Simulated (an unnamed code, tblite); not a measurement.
# Bulk modulus B0 of α-phase B: levels of theory against measurement

Reference value: 224 ± 7 GPa (measured, room temperature, no zero-point or thermal correction; as tabulated in Cherednichenko and Solozhenko (2017), arXiv:1709.01104).

```
level (code)       value (GPa)  cell (Å³/atom)
-----------------  -----------  --------------
GFN1-xTB (tblite)          218            7.70
LDA (unnamed code)               226            6.99
PBEsol (unnamed code)            218            7.15
r²SCAN (unnamed code)              ?            7.22
```

### Question
What belongs in the gaps?

### Answer

- r²SCAN (unnamed code), value (GPa): 214

Differences against the reference: GFN1-xTB -2.7 %, LDA +0.9 %, PBEsol -2.7 %, r²SCAN -4.5 %.

The reference is not for a static lattice or low temperature, so close values are not ranked against it.

The measured value isn't corrected to a static lattice, so vibrations enter the comparison. A static lattice is as a rule stiffer than a warm one, by over a tenth in soft solids.  GFN1-xTB: the method was fitted mainly to molecules. GFN1-xTB: the run uses a supercell at the zone centre in place of a k mesh. Each level is taken at its own relaxed cell. Cutoffs differ between the levels. The unnamed code's density-functional and Hartree–Fock values are scalar-relativistic unless marked +SOC, with PAW data made under PBE.

Differences are worked out from the printed values.
